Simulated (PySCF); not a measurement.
Molecule: `CC#N`, C₂H₃N.

Bonds (- single, = double, # triple, : aromatic): C1-C2 1.452 Å, C2#N3 1.157 Å. C1 carries H4, H5, H6.

Spin–spin couplings on one PBE0-D3(BJ)/def2-SVP geometry, PySCF 2.14.0 with density-fitted response routines, gas phase, non-relativistic, equivalent pairs averaged; isotopes $^{13}$C, $^{1}$H, $^{15}$N; basis pcJ-1.

Reference values (Hz): $^{1}J$(C1,C2) = 57.0 (measured; Jessen and Sauer, arXiv:2312.00705); $^{2}J$(H4,H5) = -16.9 (measured; Green and Yates, arXiv:1403.0524 (values compiled by Lantto, Vaara, Helgaker 2002)); $^{1}J$(C1,H4) = 136.3 (measured; Jessen and Sauer, arXiv:2312.00705); $^{2}J$(C2,H4) = -9.7 (measured; Jessen and Sauer, arXiv:2312.00705); $^{1}J$(C2,N3) = -17.6 (measured; Jessen and Sauer, arXiv:2312.00705); $^{2}J$(C1,N3) = 2.8 (measured; Jessen and Sauer, arXiv:2312.00705); $^{3}J$(N3,H4) = -1.7 (measured; Jessen and Sauer, arXiv:2312.00705).

How do the couplings (Hz) change with the functional? Times are CPU seconds on shared hosts with different chips, so compare them loosely.

Results:


| functional | functions | $^{1}J$(C1,C2) | $^{2}J$(H4,H5) | $^{1}J$(C1,H4) | $^{2}J$(C2,H4) | $^{1}J$(C2,N3) | $^{2}J$(C1,N3) | $^{3}J$(N3,H4) | mean abs. error | core-s |
| --- | --- | --- | --- | --- | --- | --- | --- | --- | --- | --- |
| HF | 111 | 129.5 | -43.1 | 180.7 | -54.4 | -87.2 | 12.7 | -14.4 | 40.0 | 1.5 |
| LDA | 111 | 48.5 | -11.0 | 107.1 | -5.3 | -9.2 | 4.0 | -0.5 | 8.4 | 2.2 |
| PBE | 111 | 58.8 | -15.5 | 129.4 | -7.9 | -11.3 | 4.2 | -1.0 | 2.9 | 3.5 |
| KT2 | 111 | 45.4 | -21.3 | 137.0 | -9.5 | -4.5 | 5.2 | -1.1 | 4.7 | 3.9 |
| B3LYP | 111 | 69.3 | -17.7 | 141.8 | -9.7 | -19.4 | 3.4 | -1.7 | 3.0 | 4 |
| PBE0 | 111 | 66.0 | -18.1 | 133.9 | -10.9 | -18.2 | 3.3 | -1.5 | 2.2 | 3.4 |
| B97-2 | 111 | 65.6 | -15.6 | 127.7 | -10.0 | -17.5 | 3.6 | -1.9 | 2.8 | 3.2 |
| BHandHLYP | 111 | 81.2 | -22.1 | 153.2 | -14.8 | -30.9 | 3.0 | -3.0 | 9.5 | 4.3 |
| CAM-B3LYP | 111 | 69.5 | -18.2 | 139.4 | -10.3 | -21.5 | 2.6 | -1.6 | 3.1 | 5 |

Errors compare magnitudes, without vibrational corrections, and the largest couplings weigh most in the mean. Closest: PBE0; furthest: HF.

Hardware used for the timed runs behind this: one thread of Arm Neoverse V1 (where recorded). Some machines were shared with other jobs.
